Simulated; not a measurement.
# 2H WSe2: how far can PBE be trusted?

Programs: an electronic-structure code.

### Question
For which of these properties of 2H WSe2 does PBE miss the measurement, in which direction and by how much: lattice constant a, lattice parameter c, band gap?

### Answer
PBE is well off the measurement for the lattice constant a (+1.19 %); lattice parameter c (+16.6 %).  In between, or not called against an uncorrected reference: band gap (-0.33 eV).

| property | PBE | LDA | PBEsol | HSE06 | reference | PBE less reference |
|---|---|---|---|---|---|---|
| lattice constant a (Å) | 3.321 | 3.250 | 3.271 | 3.287 | 3.282* | +1.19 % |
| c axis length (Å) | 15.107 | 12.819 | 13.225 | 14.658 | 12.96* | +16.6 % |
| cohesive energy (eV/atom) | 5.11 | 6.35 | 5.66 | – | – | – |
| band gap (eV), at the measured cell, all with SOC | 0.87 (indirect) | 0.82 | 0.84 | 1.32 | 1.2* | -0.33 eV |
| formation enthalpy (eV/atom) | -0.561 | -0.607 | -0.595 | -0.637 | – | – |
| interlayer binding energy (meV/Å²) | 0.6 | 13.4 | 4.5 | – | – | – |
| direct gap at Γ (eV), at the measured cell, all with SOC | 2.43 | 2.41 | 2.43 | 3.04 | – | – |

Where no measured value is used, PBE differs from PBEsol by -0.55 eV/atom in the cohesive energy; from HSE06 by +0.076 eV/atom in the formation enthalpy; from PBEsol by -87 % in the interlayer binding energy; from HSE06 by -0.61 eV in the direct gap at Γ.

A star marks values at room or unstated temperature without corrections; heat and zero-point motion as a rule enlarge cells and lower moduli and gaps.

Called well off beyond 0.38 eV for the band gap (bounds picked here from the quality of each reference); against an uncorrected reference the lattice constant a is called beyond 0.5 % where a correction would as a rule widen the miss, else beyond 3 %; against an uncorrected reference the lattice parameter c is called beyond 1 % where a correction would as a rule widen the miss, else beyond 3 %.

Free atoms are spin-polarised, in the lowest state found; at levels without +SOC their spin–orbit coupling is left out.

Spin–orbit coupling is included in the two gap rows and left out of all the others; its size isn't shown.

Differences are worked out from the printed values.

The references are measured values: lattice constant a room temperature, lattice parameter c room temperature, band gap room temperature.

Unless a row names a cell, each level is at its own relaxed cell.

Density-functional gaps are differences of (generalised) Kohn–Sham levels.

Caveats: LDA has no dispersion term either, though it tends to give short spacings of layers, chains or molecules (LDA); an element that serves as reference has a cell well above its measured volume (PBE); for a layered or molecular solid the relaxed cell lies over 5 % above the published volume, where the minimum can be shallow (PBE); the cell comes from a level without a dispersion term, which matters for the spacing of layers, chains or molecules (PBE, PBEsol, HSE06). The program's density-functional and Hartree–Fock values are scalar-relativistic unless marked +SOC, with PAW data made under PBE.

References as tabulated in arXiv:1605.07067; Bastos et al. (2019), arXiv:1903.08112.
